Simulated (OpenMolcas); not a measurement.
# SO2F2 (sulfuryl fluoride) at M06-HF/ANO-RCC-VTZP (DKH8, RICD fitting)

Aim: the vertical electron affinity of SO2F2 (sulfuryl fluoride) at M06-HF/ANO-RCC-VTZP (DKH8, RICD fitting), from 2 runs. 

The results are computed with OpenMolcas 26.06.

**Experimental background.**

From NIST CCCBDB, for the gas: dipole moment 1.12 D.

How close the calculation comes is told below.

### 1 The molecule

The species is SO2F2 (5 atoms), meant as a singlet with charge 0. As SMILES, `O=S(=O)(F)F`. The coordinates come from a PBE0-D4/def2-TZVP relaxation.

Bond lengths: O1–S2 1.404 Å, S2–O3 1.404 Å, S2–F4 1.539 Å, S2–F5 1.539 Å. Angles: O1–S2–O3 124.9°, O1–S2–F4 108.1°, O1–S2–F5 108.1°, O3–S2–F4 108.1°, O3–S2–F5 108.1°, F4–S2–F5 95.6°.

### 2 The energy at M06-HF/ANO-RCC-VTZP (DKH8, RICD fitting)

geom.xyz

```xyz
5

O     -0.388200    -0.151100     1.421700
S      0.070900    -0.096900     0.095900
O      1.129600    -0.862200    -0.418700
F     -1.140900    -0.267600    -0.837400
F      0.328600     1.377800    -0.261400
```

job.inp

```
&gateway
coord
geom.xyz
basis
ANO-RCC-VTZP
group
NoSym
ricd
&seward
relativistic
R08O02
expert
&scf
ksdft
M06HF
prorbitals
1 1
```

The run is started by

```bash
export MOLCAS_MEM=1860
pymolcas job.inp > job.log
```

The program printed:

```text
--- Start Module: gateway ---
[...]
--- Stop Module: gateway /rc=_RC_ALL_IS_WELL_ ---
[...]
--- Start Module: seward ---
[...]
 ###    WARNING:  EXPERT option is ON!                                       ###
 ###############################################################################
               SEWARD will generate:
[...]
      Basis functions          154
--- Stop Module: seward /rc=_RC_ALL_IS_WELL_ ---
[...]
--- Start Module: scf ---
[...]
       Convergence after  12 Iterations
[...]
::    Total KS-DFT energy                            -749.7901043028
[...]
      Total spin, S                                     0.0000000000
[...]
      Total electronic charge=   50.000000
      Total            charge=   -0.000000
[...]
      Dipole Moment (debye):
      Origin of the operator (angstrom)=   -0.0128    0.0175   -0.0173
                   X= -5.6959E-01               Y=  7.7832E-01               Z= -7.7096E-01           Total=  1.2347E+00
      Quadrupole Moment (debye*angstrom):
[...]
--- Stop Module: scf /rc=_RC_ALL_IS_WELL_ ---
[...]
```

Wall time 39 s (1 thread of Arm Neoverse V2, shared host); peak memory 0.18 GiB.

### 3 The doublet anion at the same level

geom.xyz is that of step 2.

job.input

```
&GATEWAY
Coord
geom.xyz
Basis
ANO-RCC-VTZP
Group
NoSym
RICD
&SEWARD
Relativistic
R08O02
Expert
&SCF
UHF
Charge
-1
Spin
2
KSDFT
M06HF
PrOrbitals
1 1
```

The run is started by

```bash
export MOLCAS_MEM=1860
pymolcas job.input > job.log
```

The program printed:

```text
--- Start Module: gateway ---
[...]
--- Stop Module: gateway /rc=_RC_ALL_IS_WELL_ ---
[...]
--- Start Module: seward ---
[...]
 ###    WARNING:  EXPERT option is ON!                                       ###
 ###############################################################################
               SEWARD will generate:
[...]
      Basis functions          154
--- Stop Module: seward /rc=_RC_ALL_IS_WELL_ ---
[...]
--- Start Module: scf ---
[...]
       Convergence after  20 Iterations
[...]
::    Total KS-DFT energy                            -749.7300833189
[...]
      Total spin, S                                     0.5040628570
[...]
      Total electronic charge=   51.000000
      Total            charge=   -1.000000
[...]
      Dipole Moment (debye):
      Origin of the operator (angstrom)=   -0.0128    0.0175   -0.0173
                   X= -6.5532E-01               Y=  8.9469E-01               Z= -8.8645E-01           Total=  1.4198E+00
      Center of Charge (angstrom)
[...]
--- Stop Module: scf /rc=_RC_ALL_IS_WELL_ ---
[...]
```

Run time: 86 s. Hardware: 1 thread of Arm Neoverse V2, shared host; peak memory 0.18 GiB.

### 4 Results

At M06-HF/ANO-RCC-VTZP (DKH8, RICD fitting):

```
                                         quantity          value
                      singlet SO2F2: total energy  -749.79010 Eh
                     singlet SO2F2: dipole moment         1.23 D
                       singlet SO2F2: HOMO energy      -15.24 eV
                       singlet SO2F2: LUMO energy        1.85 eV
                     singlet SO2F2: HOMO–LUMO gap       17.09 eV
                      doublet anion: total energy  -749.73008 Eh
doublet anion: HOMO energy (highest over α and β)        1.25 eV
 doublet anion: LUMO energy (lowest over α and β)        7.23 eV
                              doublet anion: ⟨S²⟩          0.758
vertical electron affinity (to the doublet anion)      -1.633 eV
```

In words: This program's gradients are faulty for this kind of reference, so any forces in the log (doublet anion) can't be trusted; the energy can. The anion lies 1.63 eV (158 kJ/mol) above the neutral: the electron isn't bound at this level, and such a value depends on the basis. Without diffuse functions anions come out too high. Mulliken charges (singlet SO2F2) run from -0.28 on O1 to +0.92 on S2. At M06-HF/ANO-RCC-VTZP: The measured dipole moment is 1.12 D (NIST CCCBDB); the computed value is 0.11 D (10 %) too high. Mulliken charges (doublet anion) run from -0.30 on O1 to -0.09 on S2; they depend strongly on the basis. The HOMO (doublet anion) lies at positive energy, 1.25 eV; only total energies tell whether the electron is bound.
